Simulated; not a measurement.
# AlH₄ (doublet): trial inputs and their diagnosis at distance Al1–H5 = 2.207 Å

3 inputs are run for AlH₄ (doublet) as typed; the log has to tell whether the result can be used and what must change.

The runs use an electronic-structure code, Gaussian basis; the settings change from run to run.

32 further runs of the same task are left out: 8 for a known fault of the program, 2 for a mislabelled method, 17 that didn't finish, 5 set aside as unsound or not needed.

## Step 1: The geometry

The geometry derives from a PBE0/def2-TZVP stationary point (not a proven minimum). One bond is set to the value named and the two fragments are kept rigid.

5 atoms, charge 0, spin multiplicity 2.

Atoms are counted from 1 here; the program's logs count them from 0.

Bond lengths: Al1–H4 1.595 Å, H2–H3 0.766 Å.

## Step 2: Attempt 1

Contents of in.yaml:

```yaml
crystal:
  periodic: [false, false, false]
  atoms:
    - {symbol: Al, position_ang: [-0.069801, 0.017340, -0.131940]}
    - {symbol: H, position_ang: [0.438788, 0.018995, 1.986600]}
    - {symbol: H, position_ang: [-0.327000, 0.008287, 1.957217]}
    - {symbol: H, position_ang: [0.723367, 1.400503, -0.187969]}
    - {symbol: H, position_ang: [1.033338, -1.891970, -0.223958]}
basis:
  gaussian: {orbitals: 6-31G}
magnetization: {spin_polarized: false, initial_magnetization: 1}
hamiltonian: {pseudopotentials: {relativity: none}}
correlation: {method: fic_mrcisd_q_relaxed, electrons: outside_noble_gas, active_space: {window: {electrons: 1, orbitals: 3}, states: [{multiplicity: 2, weights: [1, 1, 0.5, 1]}], root: 0}}
accuracy: high
scf: {lower_state_search: off}
```

On the command line:

```bash
$ dft run in.yaml --threads 1 --pin off --events-out ev --progress --plain --max-ram 2393MiB
```

Log:

```text
Functional definition: HF
  name "HF"
  cite "Fock, Z. Phys. 61, 126 (1930) doi:10.1007/BF01340294"
  parent pbe
  exchange = exact_x
  correlation = 0
these checks for a lower state are left out or cut short: stability, starts, cluster_reference, orbital_swaps, neighbouring_geometries, increment
481 factors; integrals over basis functions are off by at most 4.4e-9 eV
mean field evaluation 1: about -6640.4726 eV, gradient 8.9e0 eV
mean field evaluation 2: about -6640.4733 eV, gradient 8.9e0 eV
mean field evaluation 4: about -6641.2702 eV, gradient 7.5e-1 eV
mean field evaluation 8: about -6641.2871 eV, gradient 6.0e-3 eV
mean field -6641.28714198 eV, -244.0628008417 hartree, gradient 2.7e-8 eV, S^2 0.750000; 0 other end points of the search recorded, 0 dependent functions left out
reference -6641.28714198 eV, -244.0628008417 hartree; 9, 8 occupied and 12, 13 virtual orbitals, 481 factors
Error: 4 states are sought, and the space of determinants holds 3 states of this symmetry and spin
```

Run time: 0.15 s. Hardware: 1 thread of Arm Neoverse V2, shared host.

**Diagnosis.** The run stopped with an error. It says: «4 states are sought, and the space of determinants holds 3 states of this symmetry and spin». Cure: ask for fewer states or enlarge the space.

## Step 3: Attempt 2

Contents of in.yaml:

```yaml
crystal:
  periodic: [false, false, false]
  atoms:
    - {symbol: Al, position_ang: [-0.069801, 0.017340, -0.131940]}
    - {symbol: H, position_ang: [0.438788, 0.018995, 1.986600]}
    - {symbol: H, position_ang: [-0.327000, 0.008287, 1.957217]}
    - {symbol: H, position_ang: [0.723367, 1.400503, -0.187969]}
    - {symbol: H, position_ang: [1.033338, -1.891970, -0.223958]}
basis:
  gaussian: {orbitals: 6-31G}
magnetization: {spin_polarized: false, initial_magnetization: 1}
hamiltonian: {pseudopotentials: {relativity: scalar}}
correlation: {method: sc_nevpt2, electrons: valence}
```

Launched as before.

Log:

```text
Error: this correlation method needs an active space: name one as the reference
```

Wall time 0.03 s (1 thread of Arm Neoverse V2, shared host).

**Diagnosis.** The run was refused. This method needs an active space and has none. Fix: add an active_space block.

## Step 4: Attempt 3

Contents of in.yaml:

```yaml
crystal:
  periodic: [false, false, false]
  atoms:
    - {symbol: Al, position_ang: [-0.069801, 0.017340, -0.131940]}
    - {symbol: H, position_ang: [0.438788, 0.018995, 1.986600]}
    - {symbol: H, position_ang: [-0.327000, 0.008287, 1.957217]}
    - {symbol: H, position_ang: [0.723367, 1.400503, -0.187969]}
    - {symbol: H, position_ang: [1.033338, -1.891970, -0.223958]}
basis:
  gaussian: {orbitals: 6-31G}
magnetization: {spin_polarized: false, initial_magnetization: 1}
correlation: {method: fic_mrcisd_q, electrons: outside_noble_gas}
```

Same command.

Log:

```text
Error: this correlation method needs an active space: name one as the reference
```

Wall time 0.03 s (1 thread of Arm Neoverse V2, shared host).

What is wrong: The run was refused. This method needs an active space and has none. Fix: add an active_space block.

## Step 5: Summary

| attempt | level | ended | cause | time |
| --- | --- | --- | --- | --- |
| 1 | MRCISD+Q(relaxed)(1,3)/6-31G | stopped by an error | 4 states are sought, and the space of determinants holds 3 states of this symmetry and spin | 0.15 s |
| 2 | 'sc_nevpt2'/6-31G | refused | this method needs an active space and has none | 0.03 s |
| 3 | 'fic_mrcisd_q'/6-31G | refused | this method needs an active space and has none | 0.03 s |

1 stopped by an error, 2 refused.
